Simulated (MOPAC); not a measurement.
**BH (SMILES [BH]) at PM6-D3H4**

Aim: the adiabatic ionisation energy of BH at PM6-D3H4, from 2 runs. 

Program for the calculation: MOPAC 23.2.5.

2 further runs of the same task are left out: 2 set aside as unsound or not needed.

**Experimental background.**

From Huber and Herzberg, Constants of Diatomic Molecules, for the gas: bond length 1.2324 Å.

How close the calculation comes is told below.

## (1) The structure to begin with

BH has 2 atoms, charge 0, and is taken as a singlet. As SMILES, `[BH]`. All atoms were displaced at random from a relaxed shape. The run starts from this shape.

Bond lengths: B1–H2 1.234 Å.

## (2) A geometry optimisation at PM6-D3H4

job.mop

```
DISP CYCLES=300 MULLIK GRADIENTS EF GNORM=0.02 PM6-D3H4 AUX(PRECISION=6) THREADS=1
optimise of BH

B 0.013238 1 -0.001861 1 0.002766 1
H 0.008445 1 0.000535 1 1.236400 1
```

Started as:

```
mopac job.mop
```

job.out:

```text
MOPAC v23.2.5
PM6-D3H4 CALCULATION RESULTS

 *  PM6-D3H4   - CORRECT DISPERSION AND HYDROGEN BOND TERMS USING THE D3H4 METHOD
 *  EF         - USE EF ROUTINE FOR MINIMUM SEARCH
 *  THREADS=1  - MULTI-THREADING NOT USED
 *  CYCLES=    - DO A MAXIMUM OF 300 STEPS
 *  GNORM      - EXIT WHEN GRADIENT NORM DROPS BELOW 0.020
 *  AUX        - OUTPUT AUXILIARY INFORMATION
 *  GRADIENTS  - ALL GRADIENTS TO BE PRINTED
 *  DISP       - PRINT DISPERSION AND HYDROGEN BOND ENERGIES
 *  MULLIK     - THE MULLIKEN ANALYSIS TO BE PERFORMED
DISP CYCLES=300 MULLIK GRADIENTS EF GNORM=0.02 PM6-D3H4 AUX(PRECISION=6) THREADS=1
 optimise of BH

   ATOM   CHEMICAL          X               Y               Z
  NUMBER   SYMBOL      (ANGSTROMS)     (ANGSTROMS)     (ANGSTROMS)

     1       B          0.01323800  *  -0.00186100  *   0.00276600  *
     2       H          0.00844500  *   0.00053500  *   1.23640000  *

          CARTESIAN COORDINATES

    NO.       ATOM           X           Y           Z

     1         B          0.0132     -0.0019      0.0028
     2         H          0.0084      0.0005      1.2364

           Empirical Formula: H B  =     2 atoms

      MOLECULAR POINT GROUP   :   C*v

      RHF CALCULATION, NO. OF DOUBLY OCCUPIED LEVELS = 2

          Geometry optimization using EF

          DIAGONAL MATRIX USED AS START HESSIAN

 CYCLE:     1 TIME:   0.008 TIME LEFT:  2.00D  GRAD.:    26.776 HEAT:  101.2226
 CYCLE:     2 TIME:   0.000 TIME LEFT:  2.00D  GRAD.:    13.001 HEAT:  100.9722
 CYCLE:     3 TIME:   0.000 TIME LEFT:  2.00D  GRAD.:     0.788 HEAT:  100.9061
 CYCLE:     4 TIME:   0.000 TIME LEFT:  2.00D  GRAD.:     0.020 HEAT:  100.9058

     GRADIENT =  0.01994 IS LESS THAN CUTOFF =  0.02000

 -------------------------------------------------------------------------------
 DISP CYCLES=300 MULLIK GRADIENTS EF GNORM=0.02 PM6-D3H4 AUX(PRECISION=6) THREADS=1
 optimise of BH

     GEOMETRY OPTIMISED USING EIGENVECTOR FOLLOWING (EF).
     SCF FIELD WAS ACHIEVED

                              PM6-D3H4 CALCULATION

          FINAL HEAT OF FORMATION =        100.90583 KCAL/MOL =     422.18999 KJ/MOL

          TOTAL ENERGY            =      -1488.60026 KCAL/MOL = ELECTRONIC ENERGY + CORE-CORE REPULSION
          ENERGY OF ATOMS         =       1589.50608 KCAL/MOL
                              SUM =        100.90583 KCAL/MOL
          DISPERSION ENERGY       =         -0.00000 KCAL/MOL
                              SUM =        100.90583 KCAL/MOL = FINAL HEAT OF FORMATION

          TOTAL ENERGY            =        -64.55182 EV
          ELECTRONIC ENERGY       =        -90.89633 EV
          CORE-CORE REPULSION     =         26.34451 EV
          COSMO AREA              =         54.10 SQUARE ANGSTROMS
          COSMO VOLUME            =         37.12 CUBIC ANGSTROMS

          GRADIENT NORM           =          0.01994          =       0.01410 PER ATOM
          IONIZATION POTENTIAL    =          7.908064 EV
          HOMO LUMO ENERGIES (EV) =         -7.908  0.418
          NO. OF FILLED LEVELS    =          2
          MOLECULAR WEIGHT        =         11.8179         POINT GROUP:  C*v

          MOLECULAR DIMENSIONS (Angstroms)

            Atom       Atom       Distance
            H     2    B     1     1.20090
            H     2    B     1     0.00000
            B     1    H     2     0.00000

          SCF CALCULATIONS        =          7

          WALL-CLOCK TIME         =      0.016 SECONDS
          COMPUTATION TIME        =      0.010 SECONDS

       FINAL  POINT  AND  DERIVATIVES

   PARAMETER     ATOM    TYPE            VALUE        GRADIENT
      1          1  B    CARTESIAN X     0.013208     -0.000050  KCAL/ANGSTROM
      2          1  B    CARTESIAN Y    -0.001839      0.000022  KCAL/ANGSTROM
      3          1  B    CARTESIAN Z     0.019139     -0.014100  KCAL/ANGSTROM
      4          2  H    CARTESIAN X     0.008475      0.000050  KCAL/ANGSTROM
      5          2  H    CARTESIAN Y     0.000513     -0.000022  KCAL/ANGSTROM
      6          2  H    CARTESIAN Z     1.220027      0.014100  KCAL/ANGSTROM

   ATOM   CHEMICAL          X               Y               Z
  NUMBER   SYMBOL      (ANGSTROMS)     (ANGSTROMS)     (ANGSTROMS)

     1       B          0.01320811  *  -0.00183917  *   0.01913930  *
     2       H          0.00847489  *   0.00051317  *   1.22002670  *

                             CARTESIAN COORDINATES

   1    B        0.013208114    -0.001839174     0.019139305
   2    H        0.008474886     0.000513174     1.220026695

           Empirical Formula: H B  =     2 atoms

      MOLECULAR POINT GROUP   :   C*v

                  EIGENVALUES
 -14.43834  -7.90806   0.41763   0.41763   5.39530

              NET ATOMIC CHARGES AND DIPOLE CONTRIBUTIONS

  ATOM NO.   TYPE          CHARGE      No. of ELECS.   s-Pop       p-Pop
    1          B           0.191837        2.8082     1.87955     0.92861
    2          H          -0.191837        1.1918     1.19184
 DIPOLE           X         Y         Z       TOTAL
 POINT-CHG.     0.004    -0.002    -1.107     1.107
 HYBRID        -0.007     0.003     1.683     1.683
 SUM           -0.002     0.001     0.576     0.576

          ATOMIC ORBITAL ELECTRON POPULATIONS

     Atom    s        px        py        pz
    1  B   1.87955   0.00001   0.00000   0.92859
    2  H   1.19184

           MULLIKEN POPULATION ANALYSIS

        MULLIKEN POPULATIONS AND CHARGES

      NO.  ATOM   POPULATION      CHARGE
        1    B     2.776091      0.223909
        2    H     1.223909     -0.223909

          Chemical-Potential Equalization

          Energy                    =                  NaN   kcal/mol
          Pot(1)                    =                  NaN   eV
          Dipole correction(1)      =                  NaN   au

 *                    *
 * JOB ENDED NORMALLY *
 *                    *

 TOTAL JOB TIME:             0.02 SECONDS

 == MOPAC DONE ==
```

It took 0.04 s on 1 thread of AMD EPYC 9R45 (Zen 5), shared host.

Step by step:

| step | energy from the first frame kept (eV) | largest force (eV/Å) |
| --- | --- | --- |
| 0 | 0.0000 | 0.8210 |
| 1 | -0.0109 | 0.3986 |
| 2 | -0.0137 | 0.0242 |
| 3 | -0.0137 | 0.0006 |

After the run. Bond lengths: B1–H2 1.201 Å.

## (3) The doublet cation: a structure relaxation at PM6-D3H4

calc.mop

```
CHARGE=1 DOUBLET CYCLES=300 DISP UHF GNORM=0.05 PM6-D3H4 AUX(PRECISION=9) THREADS=1
job BH

B      0.013208 1    -0.001839 1     0.019139 1
H      0.008475 1     0.000513 1     1.220027 1
```

Started as:

```
mopac calc.mop
```

calc.out:

```text
MOPAC v23.2.5
PM6-D3H4 CALCULATION RESULTS

 *  PM6-D3H4   - CORRECT DISPERSION AND HYDROGEN BOND TERMS USING THE D3H4 METHOD
 *  DOUBLET    - SPIN STATE DEFINED AS A DOUBLET
 *  UHF        - UNRESTRICTED HARTREE-FOCK CALCULATION
 *
 *
 *
 *                 CHARGE ON SYSTEM = +1
 *
 *
 *
 *  THREADS=1  - MULTI-THREADING NOT USED
 *  CYCLES=    - DO A MAXIMUM OF 300 STEPS
 *  GNORM      - EXIT WHEN GRADIENT NORM DROPS BELOW 0.050
 *  AUX        - OUTPUT AUXILIARY INFORMATION
 *  DISP       - PRINT DISPERSION AND HYDROGEN BOND ENERGIES
CHARGE=1 DOUBLET CYCLES=300 DISP UHF GNORM=0.05 PM6-D3H4 AUX(PRECISION=9) THREADS=1
 job BH

   ATOM   CHEMICAL          X               Y               Z
  NUMBER   SYMBOL      (ANGSTROMS)     (ANGSTROMS)     (ANGSTROMS)

     1       B          0.01320800  *  -0.00183900  *   0.01913900  *
     2       H          0.00847500  *   0.00051300  *   1.22002700  *

          CARTESIAN COORDINATES

    NO.       ATOM           X           Y           Z

     1         B          0.0132     -0.0018      0.0191
     2         H          0.0085      0.0005      1.2200

           Empirical Formula: H B  =     2 atoms

      MOLECULAR POINT GROUP   :   C*v

 DOUBLET STATE CALCULATION

          UHF CALCULATION, NO. OF ALPHA ELECTRONS =    2
                           NO. OF BETA  ELECTRONS =    1

          Geometry optimization using EF

          DIAGONAL MATRIX USED AS START HESSIAN

 CYCLE:     1 TIME:   0.008 TIME LEFT:  2.00D  GRAD.:    15.527 HEAT:  282.5236
 CYCLE:     2 TIME:   0.008 TIME LEFT:  2.00D  GRAD.:     4.905 HEAT:  282.4169
 CYCLE:     3 TIME:   0.000 TIME LEFT:  2.00D  GRAD.:     0.184 HEAT:  282.4057
 CYCLE:     4 TIME:   0.000 TIME LEFT:  2.00D  GRAD.:     0.007 HEAT:  282.4057

     GRADIENT =  0.00740 IS LESS THAN CUTOFF =  0.05000

 -------------------------------------------------------------------------------
 CHARGE=1 DOUBLET CYCLES=300 DISP UHF GNORM=0.05 PM6-D3H4 AUX(PRECISION=9) THREADS=1
 job BH

     GEOMETRY OPTIMISED USING EIGENVECTOR FOLLOWING (EF).
     SCF FIELD WAS ACHIEVED

                              PM6-D3H4 CALCULATION

          FINAL HEAT OF FORMATION =        282.40570 KCAL/MOL =    1181.58543 KJ/MOL

          TOTAL ENERGY            =      -1307.10039 KCAL/MOL = ELECTRONIC ENERGY + CORE-CORE REPULSION
          ENERGY OF ATOMS         =       1589.50608 KCAL/MOL
                              SUM =        282.40570 KCAL/MOL
          DISPERSION ENERGY       =         -0.00000 KCAL/MOL
                              SUM =        282.40570 KCAL/MOL = FINAL HEAT OF FORMATION

          TOTAL ENERGY            =        -56.68124 EV
          ELECTRONIC ENERGY       =        -83.37929 EV
          CORE-CORE REPULSION     =         26.69805 EV
          COSMO AREA              =         53.98 SQUARE ANGSTROMS
          COSMO VOLUME            =         37.04 CUBIC ANGSTROMS

          GRADIENT NORM           =          0.00740          =       0.00523 PER ATOM
          IONIZATION POTENTIAL    =         16.229285 EV
          ALPHA SOMO LUMO (EV)    =        -16.229 -6.493
          BETA  SOMO LUMO (EV)    =        -21.046 -7.834
          NO. OF ALPHA ELECTRONS  =          2
          NO. OF BETA  ELECTRONS  =          1
          MOLECULAR WEIGHT        =         11.8179         POINT GROUP:  C*v

          MOLECULAR DIMENSIONS (Angstroms)

            Atom       Atom       Distance
            H     2    B     1     1.17980
            H     2    B     1     0.00000
            B     1    H     2     0.00000

          SCF CALCULATIONS        =          7

          WALL-CLOCK TIME         =      0.016 SECONDS
          COMPUTATION TIME        =      0.011 SECONDS

   ATOM   CHEMICAL          X               Y               Z
  NUMBER   SYMBOL      (ANGSTROMS)     (ANGSTROMS)     (ANGSTROMS)

     1       B          0.01318750  *  -0.00182423  *   0.02968749  *
     2       H          0.00849550  *   0.00049823  *   1.20947851  *

                             CARTESIAN COORDINATES

   1    B        0.013187500    -0.001824228     0.029687489
   2    H        0.008495500     0.000498228     1.209478511

           Empirical Formula: H B  =     2 atoms

      MOLECULAR POINT GROUP   :   C*v

          ALPHA EIGENVALUES
 -22.25577 -16.22928  -6.49295  -6.49295  -2.18989

           BETA EIGENVALUES
 -21.04552  -7.83443  -5.77021  -5.77021  -1.12476

              NET ATOMIC CHARGES AND DIPOLE CONTRIBUTIONS

  ATOM NO.   TYPE          CHARGE      No. of ELECS.   s-Pop       p-Pop
    1          B           0.986500        2.0135     1.46406     0.54944
    2          H           0.013500        0.9865     0.98650
 DIPOLE           X         Y         Z       TOTAL
 POINT-CHG.     0.002    -0.001    -0.407     0.407
 HYBRID         0.000    -0.000    -0.101     0.101
 SUM            0.002    -0.001    -0.508     0.508

          ATOMIC ORBITAL ELECTRON POPULATIONS

     Atom    s        px        py        pz
    1  B   1.46406   0.00001   0.00000   0.54942
    2  H   0.98650

                    (SZ)    =    0.500000
                    (S**2)  =    0.755900

          ATOMIC ORBITAL SPIN POPULATIONS

    Atom   Total    s     px     py     pz
         Atomic
    1  B  0.7286  0.376  0.000  0.000  0.353
    2  H  0.2714  0.271

 *                    *
 * JOB ENDED NORMALLY *
 *                    *

 TOTAL JOB TIME:             0.02 SECONDS

 == MOPAC DONE ==
```

Run time: 0.04 s. Hardware: 1 thread of AMD EPYC 9R45 (Zen 5), shared host.

Step by step:

| step | energy from the first frame kept (eV) | largest force (eV/Å) |
| --- | --- | --- |
| 0 | 0.0000 | 0.4761 |
| 1 | -0.0046 | 0.1504 |
| 2 | -0.0051 | 0.0056 |
| 3 | -0.0051 | 0.0002 |

After the run. Bond lengths: B1–H2 1.180 Å.

## (4) Results

Level: PM6-D3H4.

| quantity | value |
| --- | --- |
| run 1, PM6-D3H4: total energy at the end | -2.37224 Eh |
| run 1, PM6-D3H4: dipole moment | 0.58 D |
| run 1, PM6-D3H4: HOMO energy | -7.91 eV |
| run 1, PM6-D3H4: LUMO energy | 0.42 eV |
| run 1, PM6-D3H4: HOMO–LUMO gap | 8.33 eV |
| run 1, PM6-D3H4: bond length | 1.201 Å |
| run 1, PM6-D3H4: heat of formation | 100.9 kcal/mol |
| doublet cation: total energy at the end | -2.08300 Eh |
| doublet cation: HOMO energy (over α and β) | -16.23 eV |
| doublet cation: LUMO energy (over α and β) | -7.83 eV |
| doublet cation: bond length | 1.180 Å |
| doublet cation: heat of formation | 282.4 kcal/mol |
| doublet cation: ⟨S²⟩ | 0.756 |
| adiabatic ionisation energy (to the doublet cation, no zero-point term) | 7.871 eV |

In words: The adiabatic ionisation energy (to the doublet cation, no zero-point term) is 7.87 eV (181 kcal/mol). The optimisation (run 1, PM6-D3H4) took 3 steps and changed the energy by -0.014 eV. Experiment gives 1.232 Å for the bond length (Huber and Herzberg, Constants of Diatomic Molecules), so the computed value is 0.032 Å (2.6 %) too low. The optimisation (doublet cation) took 3 steps and changed the energy by -0.005 eV.
